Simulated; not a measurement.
Property card for Bi₂Te₃

Bi₂Te₃:
```
Bi2Te3
1.0
    2.17703     1.25691     9.95683
   -2.17703     1.25691     9.95683
    0.00000    -2.51382     9.95683
Bi Te
2 3
Direct
  0.59974   0.59974   0.59974
  0.40026   0.40026   0.40026
  0.79102   0.79102   0.79102
  0.20898   0.20898   0.20898
  0.00000   0.00000   0.00000
```

Space group R-3m (No. 166); conventional cell a = b = 4.3541 Å, c = 29.8705 Å, α = β = 90.00°, γ = 120.00°.

Method: LDA in a plane-wave PAW code. Geometry: relaxed at this level of theory. Other levels are named where they apply.

Cell and energy:

Volume per atom: 32.69 Å³
Density: 8.13 g/cm³
Formation energy from the elements (no fitted shifts): -0.21 eV/atom

Electronic structure:

- Band gap = 0.15 eV (direct)
- Valence-band maximum = at Γ
- Conduction-band minimum = at Γ
- Electron effective mass = 0.066, 0.066, 0.075 mₑ (principal values)
- Hole effective mass = 0.042, 0.042, 0.079 mₑ (principal values)

Mechanics:

- Bulk modulus (Birch–Murnaghan fit) = 37.9 GPa
- Pressure derivative B′ = 9.7
- Elastic constants (relaxed ions, GPa) = C11 = 80.5, C12 = 21.0, C13 = 30.9, C14 = -18.9, C33 = 55.9, C44 = 37.2
- Mechanical stability = stable (all eigenvalues of C positive)
- Hill bulk and shear moduli = 42.2 and 25.0 GPa
- Young's modulus = 62.7 GPa
- Poisson's ratio = 0.25
- Debye temperature from the elastic constants = 181 K

Phonons:

* **Highest zone-centre frequency (without LO–TO term)**: 141 cm⁻¹
* **Zone-centre stability**: no imaginary mode at Γ

Measured values beside these (the calculation is for a static lattice, so differences also hold thermal and zero-point effects unless the basis says static lattice):

| quantity | measured | LDA | basis and source |
|---|---|---|---|
| a (Å) | 4.386 | 4.354 | temperature not stated; as given in Xin Luo, Michael B. Sullivan, Su Ying Quek, Physical Review B (2012), arXiv:1308.1523 |
| c (Å) | 30.497 | 29.870 | temperature not stated; as given in Xin Luo, Michael B. Sullivan, Su Ying Quek, Physical Review B (2012), arXiv:1308.1523 |
| B₀ (GPa) | 37.0 | 37.9 | temperature not stated; sources disagree; as given in Cormac Toher, Corey Oses, Jose J. Plata et al., Physical Review Materials (2017), arXiv:1611.05714 |
| K_Hill (GPa) | 37.0 | 42.2 | temperature not stated; as given in Cormac Toher, Corey Oses, Jose J. Plata et al., Physical Review Materials (2017), arXiv:1611.05714 |
| C11 (GPa) | 68.5 | 80.5 | temperature not stated; as given in arXiv:1811.08464 |
| C12 (GPa) | 21.8 | 21.0 | temperature not stated; as given in arXiv:1811.08464 |
| C13 (GPa) | 27.0 | 30.9 | temperature not stated; as given in arXiv:1811.08464 |
| C33 (GPa) | 47.7 | 55.9 | temperature not stated; as given in arXiv:1811.08464 |
| C44 (GPa) | 27.4 | 37.2 | temperature not stated; as given in arXiv:1811.08464 |

The cell was relaxed with LDA under the symmetry of its start. A crystal of weakly bound layers computed without a dispersion correction: the cell and the soft elastic constants depend strongly on that. The references are the lowest solids computed at this level, not always the standard phases. Spin–orbit coupling is left out wherever it is not named.

Potentials: the earlier of the program's two PAW sets. The files were generated under PBE; for other functionals the program regenerates the frozen cores, and for LDA and PBEsol the local potential too.
